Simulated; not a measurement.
Chalcopyrite CuGaS2 was calculated with BLYP (plane waves, PAW).

Settings: plane-wave cutoff 520 eV, 10×10×10 k mesh, Fermi–Dirac smearing 0.01 eV, no spin polarisation, scalar-relativistic PAW data made under PBE.

Response to compression and expansion (c/a stays at 1.978):

Shape and atoms are relaxed at each volume.

| V (Å³/atom) | P (GPa) | direct gap at Γ (eV) |
|---|---|---|
| 19.567 | 2.81 | 0.550 |
| 19.974 | 1.33 | 0.452 |
| 20.382 | 0.01 | 0.361 |
| 20.790 | -1.16 | 0.275 |
| 21.197 | -2.20 | 0.194 |

A straight line through the gaps at Γ against ln V gives a volume deformation potential dE_g(Γ)/d ln V of -4.4 eV: the gap at Γ widens under compression.

Measured, for comparison: band gap 2.5 eV (temperature not stated, not corrected to a static lattice, direct or pseudo-direct at Γ; as tabulated in Ghosh et al. (2024), arXiv:2401.16805).

Note: the bulk modulus comes from volumes at which shape and atoms were relaxed.

Spin–orbit coupling is not included.

The program is an electronic-structure code.
